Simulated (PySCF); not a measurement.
# 2-methoxyethanol: NMR shifts and electronic excitations at several levels of theory

How much do the NMR shifts and electronic excitations of 2-methoxyethanol (`COCCO`) depend on the level of theory, and what does each level cost?

Computed with PySCF 2.14.0, with density-fitted response routines of our own, on a single molecule in the gas phase. Atoms count from 0, in the outputs and in this text.

**What was measured.**

From Muller, Mokrushina, Arlt, J. Chem. Eng. Data 57 (2012) 1231, supporting information: dipole moment (phase not stated) 2.04 D.

The results are compared with them further down.

## (1) The starting structure

13 atoms, charge 0, multiplicity 1; geometry from: MMFF94s. The atoms were then displaced at random by about 0.03 Å, so the start is not that level's minimum.

Bonds of the start (Å): C0–O1 1.50, O1–C2 1.47, C2–C3 1.37, C3–O4 1.44, C0–H5 0.99, C0–H6 1.10, C0–H7 1.17, C2–H8 1.06, C2–H9 1.11, C3–H10 1.14, C3–H11 1.14, O4–H12 0.96.

## (2) Geometry optimisation at PBE0-D3(BJ)/def2-SVP

What the job is given:

```
{"job": {"xc": "PBE0", "basis": "def2-SVP", "d3": "d3bj", "grid": 1, "shake": 0.03, "kind": "geom"}, "charge": 0, "multiplicity": 1}
C      1.944920     0.215500     0.558340
O      0.451820     0.208630     0.665780
C     -0.191670    -0.378470    -0.512500
C     -1.540760    -0.394190    -0.282830
O     -2.136580     0.909630    -0.137770
H      2.296680    -0.696160     0.432160
H      2.316760     0.742670     1.453900
H      2.207490     0.929220    -0.326730
H      0.105800     0.257050    -1.304220
H      0.243680    -1.395410    -0.594540
H     -2.175930    -0.860800    -1.101930
H     -1.878330    -0.958810     0.652530
H     -1.613260     1.369030     0.520030
```

Launch:

```sh
$ OMP_NUM_THREADS=1 python probes_run.py task.json out
```

This one command runs all jobs of the session in turn.

Standard output:

```text
step   0  E = -269.01241138  max force = 0.155710
step   1  E = -269.05102964  max force = 0.033680
step   2  E = -269.05526251  max force = 0.022365
step   3  E = -269.05658393  max force = 0.003526
step   4  E = -269.05673753  max force = 0.001771
step   5  E = -269.05679731  max force = 0.000955
step   6  E = -269.05681440  max force = 0.001348
step   7  E = -269.05682180  max force = 0.000675
step   8  E = -269.05682233  max force = 0.000260
optimisation converged
```

Wall time 44 s (1 thread of Intel Xeon Platinum 8259CL at 2.50GHz, shared host); peak memory 0.45 GiB.

Along the way:

```
step  energy from step 0 (eV)  largest force component (eV/Å)
   0                   0.0000                          8.0069
   1                  -1.0509                          1.7319
   2                  -1.1660                          1.1501
   3                  -1.2020                          0.1813
   4                  -1.2062                          0.0911
   5                  -1.2078                          0.0491
   6                  -1.2083                          0.0693
   7                  -1.2085                          0.0347
   8                  -1.2085                          0.0134
```

Close pairs (by a distance rule), those that changed most:

```
  bond  before (Å)  after (Å)  change (Å)
 C2–C3       1.369      1.511      +0.143
 C0–H5       0.985      1.108      +0.123
 C0–O1       1.497      1.393      -0.104
 O1–C2       1.465      1.402      -0.063
 C0–H7       1.167      1.108      -0.059
 C2–H8       1.058      1.109      +0.051
 C3–O4       1.441      1.397      -0.044
C3–H10       1.137      1.102      -0.035
```

The end geometry stands in the next job.

```
                         at the end point                 value
  point group (found at 0.08 Å tolerance)                    C1
rotational constants (GHz, main isotopes)  12.851, 2.846, 2.537
                        dipole moment (D)                  2.38
```

## (3) Shielding tensors: PBE0/cc-pVDZ

What the job is given:

```
{"job": {"kind": "nmr", "xc": "PBE0", "basis": "cc-pVDZ", "pop": true}, "charge": 0, "multiplicity": 1}
C      1.822403     0.230037     0.646812
O      0.433398     0.124261     0.677418
C     -0.126406    -0.411470    -0.490857
C     -1.626395    -0.290172    -0.350221
O     -2.004157     1.040221    -0.154281
H      2.309826    -0.758582     0.533140
H      2.150966     0.671539     1.598115
H      2.169945     0.877420    -0.182526
H      0.214705     0.161829    -1.377111
H      0.176194    -1.469305    -0.634004
H     -2.115364    -0.657270    -1.266581
H     -1.956994    -0.942534     0.484334
H     -1.417504     1.371918     0.537981
```

Method: GIAO PBE0/cc-pVDZ NMR shielding, non-relativistic, gas phase.

Standard output:

```text
coarse grid: 10392 points
cycle   1  E = -269.1581188474  dE =  5.668e-01  |g| = 7.296e-01  |ddm| = 6.156e+00
cycle   2  E = -269.0625094742  dE =  9.561e-02  |g| = 1.026e+00  |ddm| = 2.199e+00
cycle   3  E = -269.2580024791  dE = -1.955e-01  |g| = 6.403e-02  |ddm| = 1.275e+00
cycle   4  E = -269.2586943796  dE = -6.919e-04  |g| = 2.867e-02  |ddm| = 1.231e-01
cycle   5  E = -269.2588627279  dE = -1.683e-04  |g| = 7.805e-03  |ddm| = 4.950e-02
cycle   6  E = -269.2588725218  dE = -9.794e-06  |g| = 2.459e-03  |ddm| = 1.132e-02
final grid: 99016 points
cycle   7  E = -269.2626220564  dE = -1.805e-05  |g| = 9.429e-03  |ddm| = 4.365e-02
cycle   8  E = -269.2626069745  dE =  1.508e-05  |g| = 1.316e-02  |ddm| = 2.821e-02
cycle   9  E = -269.2626394545  dE = -3.248e-05  |g| = 9.411e-04  |ddm| = 1.593e-02
cycle  10  E = -269.2626396640  dE = -2.095e-07  |g| = 9.242e-05  |ddm| = 1.687e-03
cycle  11  E = -269.2626396655  dE = -1.510e-09  |g| = 4.886e-05  |ddm| = 1.730e-04
cycle  12  E = -269.2626396659  dE = -4.088e-10  |g| = 1.516e-05  |ddm| = 7.477e-05
converged SCF energy = -269.2626396659

GIAO shielding tensors (ppm)
atom      isotropic    diamagn.    paramagn.     s11        s22        s33       span
  0 C      140.048     243.082    -103.034    110.534    115.620    193.990     83.456
  1 O      324.222     390.985     -66.763    300.844    317.580    354.242     53.398
  2 C      123.327     248.076    -124.749     99.815    110.452    159.714     59.899
  3 C      136.421     245.628    -109.207    117.738    124.993    166.533     48.795
  4 O      319.657     388.211     -68.554    295.988    326.281    336.703     40.714
  5 H       28.221      29.285      -1.064     24.700     25.810     34.154      9.455
  6 H       27.752      28.911      -1.158     24.003     25.452     33.802      9.799
  7 H       28.280      29.763      -1.483     24.682     26.146     34.014      9.332
  8 H       28.229      32.123      -3.894     24.697     26.934     33.057      8.360
  9 H       28.276      31.613      -3.337     25.100     27.185     32.542      7.442
 10 H       28.048      28.603      -0.556     24.328     27.103     32.711      8.383
 11 H       27.586      29.949      -2.364     23.141     26.623     32.993      9.852
 12 H       30.677      34.105      -3.429     20.043     30.906     41.081     21.038
```

It took 12 s on 1 thread of Intel Xeon Platinum 8259CL at 2.50GHz, shared host; peak memory 0.53 GiB.

Shifts follow as δ = σ(reference) − σ, with reference shieldings (ppm) from runs at the same level and on the same kind of geometry: ¹H TMS 31.29, ¹³C TMS 196.8, ¹⁷O H2O 343.3. The references are single molecules in the gas phase, so shifts against H2O, NH3, PH3, H3PO4 or CFCl3 are not on the usual liquid scales and can be off by tens of ppm. Atoms listed in one row are averaged.

```
     atoms                              environment  σ (ppm)  δ (ppm)
        C2                      sp3 CH2 bonded to O    123.3     73.4
        C3                      sp3 CH2 bonded to O    136.4     60.3
        C0                methyl carbon bonded to O    140.0     56.7
  H10, H11       hydrogen on an sp3 CH2 bonded to O    27.82     3.47
H5, H6, H7  hydrogen on a methyl carbon bonded to O    28.08     3.21
    H8, H9       hydrogen on an sp3 CH2 bonded to O    28.25     3.04
       H12            hydrogen on an alcohol oxygen    30.68     0.61
        O4                           alcohol oxygen    319.7     23.7
        O1                             ether oxygen    324.2     19.1
```

Charges from the same density, by scheme (e):

```
atoms  Mulliken    IAO  Hirshfeld  ESP fit
   C0      0.07  -0.19      -0.04    -0.20
   O1     -0.34  -0.38      -0.12    -0.21
   C2      0.06  -0.06      -0.01    -0.02
   C3      0.11  -0.04       0.00     0.06
   O4     -0.28  -0.54      -0.22    -0.51
```

Mayer bond orders: C0–O1 1.05, O1–C2 1.01, C2–C3 1.07, C3–O4 1.10.

## (4) Shielding tensors: PBE0/cc-pVTZ

The job, as its differences from that of step 3:

```diff
@@ -1,2 +1,2 @@
-{"job": {"kind": "nmr", "xc": "PBE0", "basis": "cc-pVDZ", "pop": true}, "charge": 0, "multiplicity": 1}
+{"job": {"kind": "nmr", "xc": "PBE0", "basis": "cc-pVTZ", "pop": true}, "charge": 0, "multiplicity": 1}
 C      1.822403     0.230037     0.646812
```

Level: GIAO PBE0/cc-pVTZ NMR shielding, non-relativistic, gas phase.

Standard output:

```text
coarse grid: 10392 points
cycle   1  E = -269.2612860534  dE =  5.240e-01  |g| = 7.589e-01  |ddm| = 6.760e+00
cycle   2  E = -269.1395418379  dE =  1.217e-01  |g| = 1.132e+00  |ddm| = 2.379e+00
cycle   3  E = -269.3633901980  dE = -2.238e-01  |g| = 6.804e-02  |ddm| = 1.475e+00
cycle   4  E = -269.3641022681  dE = -7.121e-04  |g| = 3.072e-02  |ddm| = 1.236e-01
cycle   5  E = -269.3642779206  dE = -1.757e-04  |g| = 9.906e-03  |ddm| = 5.063e-02
cycle   6  E = -269.3642926459  dE = -1.473e-05  |g| = 2.763e-03  |ddm| = 1.368e-02
cycle   7  E = -269.3642940666  dE = -1.421e-06  |g| = 5.353e-04  |ddm| = 4.396e-03
final grid: 99016 points
cycle   8  E = -269.3500623518  dE = -7.702e-05  |g| = 1.163e-02  |ddm| = 9.483e-02
cycle   9  E = -269.3500421241  dE =  2.023e-05  |g| = 1.589e-02  |ddm| = 3.362e-02
cycle  10  E = -269.3500865314  dE = -4.441e-05  |g| = 1.348e-03  |ddm| = 1.876e-02
cycle  11  E = -269.3500868962  dE = -3.648e-07  |g| = 2.149e-04  |ddm| = 2.347e-03
cycle  12  E = -269.3500869059  dE = -9.640e-09  |g| = 7.719e-05  |ddm| = 3.964e-04
cycle  13  E = -269.3500869067  dE = -8.881e-10  |g| = 2.890e-05  |ddm| = 1.156e-04
converged SCF energy = -269.3500869067

GIAO shielding tensors (ppm)
atom      isotropic    diamagn.    paramagn.     s11        s22        s33       span
  0 C      128.263     239.833    -111.570     97.215    102.147    185.427     88.212
  1 O      317.165     390.410     -73.245    288.790    310.303    352.403     63.612
  2 C      111.663     242.780    -131.117     87.774     97.707    149.510     61.736
  3 C      124.358     238.227    -113.870    105.114    112.034    155.924     50.810
  4 O      310.573     390.041     -79.468    287.242    317.873    326.602     39.360
  5 H       28.072      29.012      -0.939     24.567     25.705     33.945      9.378
  6 H       27.645      28.863      -1.218     23.918     25.345     33.673      9.755
  7 H       28.159      29.276      -1.117     24.588     26.064     33.825      9.237
  8 H       28.072      30.900      -2.828     24.619     26.838     32.757      8.138
  9 H       28.042      30.747      -2.705     24.993     27.044     32.089      7.095
 10 H       27.944      28.536      -0.592     24.235     27.109     32.488      8.253
 11 H       27.528      29.482      -1.954     23.013     26.711     32.861      9.848
 12 H       29.945      32.128      -2.183     19.151     29.781     40.904     21.753
```

It took 38 s on 1 thread of Intel Xeon Platinum 8259CL at 2.50GHz, shared host; peak memory 0.96 GiB.

Key values: δ C2 75.6, C3 62.9, C0 59.0, O4 24.3, H10 3.55, H5 3.33 ppm (means over like atoms).

## (5) Nuclear shieldings: PBE0/aug-cc-pVDZ

The job, as its differences from that of step 4:

```diff
@@ -1,2 +1,2 @@
-{"job": {"kind": "nmr", "xc": "PBE0", "basis": "cc-pVTZ", "pop": true}, "charge": 0, "multiplicity": 1}
+{"job": {"kind": "nmr", "xc": "PBE0", "basis": "aug-cc-pVDZ", "pop": true}, "charge": 0, "multiplicity": 1}
 C      1.822403     0.230037     0.646812
```

Method: GIAO PBE0/aug-cc-pVDZ NMR shielding, non-relativistic, gas phase.

Standard output:

```text
coarse grid: 10392 points
cycle   1  E = -269.1896989052  dE =  5.488e-01  |g| = 7.049e-01  |ddm| = 7.143e+00
cycle   2  E = -269.0635101481  dE =  1.262e-01  |g| = 1.082e+00  |ddm| = 2.132e+00
cycle   3  E = -269.2850017947  dE = -2.215e-01  |g| = 5.992e-02  |ddm| = 1.255e+00
cycle   4  E = -269.2856414175  dE = -6.396e-04  |g| = 2.133e-02  |ddm| = 1.254e-01
cycle   5  E = -269.2857365617  dE = -9.514e-05  |g| = 8.136e-03  |ddm| = 5.112e-02
cycle   6  E = -269.2857485043  dE = -1.194e-05  |g| = 2.105e-03  |ddm| = 1.180e-02
cycle   7  E = -269.2857493458  dE = -8.415e-07  |g| = 4.706e-04  |ddm| = 3.160e-03
final grid: 99016 points
cycle   8  E = -269.2895135038  dE = -2.613e-05  |g| = 1.005e-02  |ddm| = 1.208e-01
cycle   9  E = -269.2894987024  dE =  1.480e-05  |g| = 1.350e-02  |ddm| = 3.735e-02
cycle  10  E = -269.2895344439  dE = -3.574e-05  |g| = 1.297e-03  |ddm| = 1.887e-02
cycle  11  E = -269.2895348161  dE = -3.722e-07  |g| = 9.151e-05  |ddm| = 2.063e-03
cycle  12  E = -269.2895348175  dE = -1.483e-09  |g| = 5.263e-05  |ddm| = 2.542e-04
cycle  13  E = -269.2895348180  dE = -4.602e-10  |g| = 2.148e-05  |ddm| = 8.911e-05
converged SCF energy = -269.2895348180

GIAO shielding tensors (ppm)
atom      isotropic    diamagn.    paramagn.     s11        s22        s33       span
  0 C      138.781     203.051     -64.269    108.614    113.161    194.569     85.956
  1 O      322.076     365.254     -43.177    292.745    316.902    356.582     63.837
  2 C      122.566     213.488     -90.922     98.450    109.544    159.705     61.255
  3 C      134.461     215.979     -81.518    115.335    122.393    165.655     50.320
  4 O      315.636     376.600     -60.964    292.951    322.515    331.443     38.492
  5 H       28.031      25.763       2.269     24.441     25.738     33.915      9.473
  6 H       27.598      31.138      -3.541     23.837     25.354     33.602      9.766
  7 H       28.129      25.488       2.641     24.493     26.066     33.830      9.337
  8 H       28.044      27.075       0.969     24.636     26.808     32.688      8.052
  9 H       28.017      28.442      -0.426     24.998     27.019     32.032      7.034
 10 H       27.935      27.431       0.504     24.221     27.135     32.449      8.228
 11 H       27.514      26.723       0.790     22.995     26.758     32.787      9.792
 12 H       29.970      29.665       0.305     19.402     30.093     40.416     21.014
```

It took 25 s on 1 thread of Intel Xeon Platinum 8259CL at 2.50GHz, shared host; peak memory 0.81 GiB.

In short: δ C2 72.5, C3 60.7, C0 56.3, O4 20.3, H10 3.67, H5 3.48 ppm (means over like atoms).

(Continued in part 2 of 3.)
